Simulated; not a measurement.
For rock-salt NaBr, PBE (PAW) gives:

```
Property                              Result
------------------------------  ------------
equilibrium lattice constant a       6.036 Å
bulk modulus                        19.4 GPa
cohesive energy                 2.81 eV/atom
band gap at the measured cell        4.16 eV
```

### Question
What does r²SCAN (plane waves, PAW) give for the same quantities?

### Answer

- lattice constant a: 5.948 Å (drops by 1.5 %)
- bulk modulus: 22.4 GPa (increases by 15 %)
- cohesive energy: 3.01 eV/atom (goes up by 0.20 eV/atom)
- band gap at the measured cell: 4.94 eV (rises by 0.78 eV)

For comparison: lattice constant a 5.926 Å (measured, low temperature, no zero-point or thermal correction; as tabulated in Doll and Stoll (1998), arXiv:cond-mat/9801031); bulk modulus 22.6 GPa (measured, 4 K, not corrected to a static lattice; as tabulated in Doll and Stoll (1998), arXiv:cond-mat/9801031); band gap 7.1 eV (measured, temperature not stated, not corrected to a static lattice; as tabulated in Aguado et al. (1998), arXiv:cond-mat/9809176).

Changes are worked out from the printed values.

Unless a cell is named, each level is at its own relaxed cell (PBE 27.49, r²SCAN 26.30 Å³/atom).

Levels without +SOC have no spin–orbit coupling; where heavier elements are present it shifts gaps, mostly down, and can invert bands. Density-functional gaps are differences of (generalised) Kohn–Sham levels.

The program's density-functional and Hartree–Fock values are scalar-relativistic unless marked +SOC, with PAW data made under PBE.
